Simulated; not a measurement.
# BHO (singlet): trial inputs and their diagnosis at scale of all distances = 1.000

2 inputs are run for BHO (singlet) as typed; the log has to tell whether the result can be used and what must change.

Method: the settings change from run to run; program: unnamed code, Gaussian basis.

12 further runs of the same task are left out: 10 that didn't finish, 2 set aside as unsound or not needed.

**1. The system**

The geometry derives from a PBE0/def2-TZVP stationary point (not a proven minimum). All distances are scaled together.

3 atoms, charge 0, spin multiplicity 1.

Atoms are counted from 1 here; the program's logs count them from 0.

Bond lengths: B1–O2 1.272 Å, O2–H3 0.952 Å. Angles: B1–O2–H3 180.0°.

Coordinates:

```
B     0.0000    0.0000    1.1655
O     0.0000    0.0000   -0.1066
H     0.0000    0.0000   -1.0588
```

**2. Input 1**

The input, in.yaml:

```yaml
crystal:
  periodic: [false, false, false]
  atoms:
    - {symbol: B, position_ang: [0.000000, 0.000000, 1.165459]}
    - {symbol: O, position_ang: [0.000000, 0.000000, -0.106612]}
    - {symbol: H, position_ang: [0.000000, 0.000000, -1.058847]}
basis:
  gaussian: {orbitals: def2-SVPD, fitting: {mean_field: def2-universal-jkfit}}
hamiltonian: {xc: pbe}
correlation: {active_space: {window: {electrons: 2, orbitals: 2}}}
scf: {lower_state_search: off}
```

Run with:

```console
$ dft run in.yaml --threads 1 --pin off --events-out ev --progress --plain --max-ram 2393MiB
```

What it wrote:

```text
Error: invalid value for `correlation.active_space`: it starts from restricted Hartree–Fock orbitals; set hamiltonian.xc: hf without magnetization.spin_polarized
```

Run time: 0.03 s. Hardware: 1 thread of Arm Neoverse V1, shared host.

Diagnosis: The run was refused. An active space is asked on a functional's orbitals. Cure: start from Hartree-Fock.

**3. Input 2**

The input, in.yaml:

```yaml
crystal:
  periodic: [false, false, false]
  atoms:
    - {symbol: B, position_ang: [0.000000, 0.300000, 0.193388]}
    - {symbol: O, position_ang: [0.000000, 0.000000, -0.106612]}
    - {symbol: H, position_ang: [0.000000, 0.000000, -1.058847]}
basis:
  gaussian: {orbitals: 6-31G}
magnetization: {spin_polarized: false}
hamiltonian: {xc: {name: PBE}}
correlation: {method: bccd, electrons: valence}
accuracy: high
```

The command is unchanged.

What it wrote, cut to the lines that bear on the results:

```text
Functional definition: PBE
  name "PBE"
  cite "Perdew, Burke & Ernzerhof, Phys. Rev. Lett. 77, 3865 (1996) doi:10.1103/PhysRevLett.77.3865"
  parent pbe
[...]
402 factors; integrals over basis functions are off by at most 2.6e-9 eV
[...]
mean field -2503.95581258 eV, -92.0186788703 hartree, gradient 1.0e-8 eV, S^2 0.000000; 0 other end points of the search recorded, 0 dependent functions left out
2 core orbitals not correlated: weight in the atoms' cores, before any rotation towards them, 0.994 or more for the frozen orbitals, at most 0.001 for the correlated occupied ones
reference -2492.16223707 eV, -91.5852729640 hartree; 5, 5 occupied and 13, 13 virtual orbitals, 402 factors
second order -2.98516208 eV of doubles, -0.31557481 eV of singles
cycle   1  -3.57647807 eV  change   -2.9e-1 eV  update   4.4e-2
[...]
cycle  20  -3.69887872 eV  change   3.8e-10 eV  update   1.2e-9
Total energy: -2495.86111579 eV, -91.7212042499 hartree
```

It took 1.1 s on 1 thread of Arm Neoverse V1, shared host.

Diagnosis: The run converged, which proves nothing about the input. One atom lies on top of another. The shortest distance is 0.42 Å, against 0.95 Å in the geometry of step 1. Its energy belongs to another geometry. Cure: restore its position.

**4. Summary**

| input | level | ended | cause | time |
| --- | --- | --- | --- | --- |
| 1 | CASSCF(2,2)/def2-SVPD | refused | an active space is asked on a functional's orbitals | 0.03 s |
| 2 | BCCD/6-31G | converged | one atom lies on top of another | 1.1 s |

1 refused, 1 converged. The input that converges on a wrong geometry or spin is the dangerous one: no error points at it, so geometry and ⟨S²⟩ have to be checked.
